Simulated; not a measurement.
With DFT-HSE06 with PAW potentials, SrVO$_{3}$ in the cubic perovskite structure (Pm-3m) relaxes to a = 3.825 Å. Sr has 12 nearest neighbours from 2.70 Å (cuboctahedral); V has 6 nearest neighbours from 1.91 Å (octahedral).

Electronic character: metallic (no gap). The magnetic state found is ferromagnetic. The net moment is 0.20 μB per atom.

The bulk modulus is 201 GPa. Bader charges are Sr +1.64, V +2.23, O -1.29 e.

Measured, for comparison: a (Å) 3.842 [temperature not stated; as given in Samuel D. Marks, Lin Lin, Peng Zuo et al., Physical Review Materials (2021), arXiv:2103.05797] against 3.825. The calculation is for a static lattice.

The cell was relaxed with HSE06 under the symmetry of its start. Magnetic state: ferromagnetic, chosen from 3 collinear starts compared on coarse meshes with r²SCAN (ties went to the first, and starts can fall back to one state), not a proven ground state. Other orbital occupations within this spin state were not tried. The hybrid run found no gap, on a coarse k-mesh. Spin–orbit coupling is left out wherever it is not named.

Potentials: the later of the program's two PAW sets.
